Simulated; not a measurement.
In PBE in a plane-wave PAW code, IrO$_{2}$ in the rutile structure (P4_2/mnm) relaxes to a = 4.528 Å, c = 3.181 Å. Ir has 6 nearest neighbours from 1.98 Å (octahedral); O has 3 nearest neighbours from 1.98 Å (trigonal planar). Against the elements it lies at -0.77 eV/atom, with no fitted shifts.

Electronic character: metallic (no gap). Gap from PBE with spin–orbit coupling: none (metallic).

An equation-of-state fit gives a bulk modulus of 261 GPa.

Measured, for comparison: a (Å) 4.505 [room temperature; as given in Zenji Hiroi, Progress in Solid State Chemistry (2015), arXiv:1503.02262] against 4.528; c (Å) 3.159 [room temperature; as given in Zenji Hiroi, Progress in Solid State Chemistry (2015), arXiv:1503.02262] against 3.181; ΔH_f (eV/atom) -0.84 [room temperature; 298 K; sources disagree; as given in arXiv:1811.08952] against -0.77. The calculation is for a static lattice.

The cell was relaxed with PBE under the symmetry of its start. No spin polarisation was allowed. The references are the lowest solids computed at this level, not always the standard phases (solids in place of the gases). Scalar-relativistic: spin–orbit coupling is off unless named, which matters more the heavier the elements.

Potentials: the earlier of the program's two PAW sets.
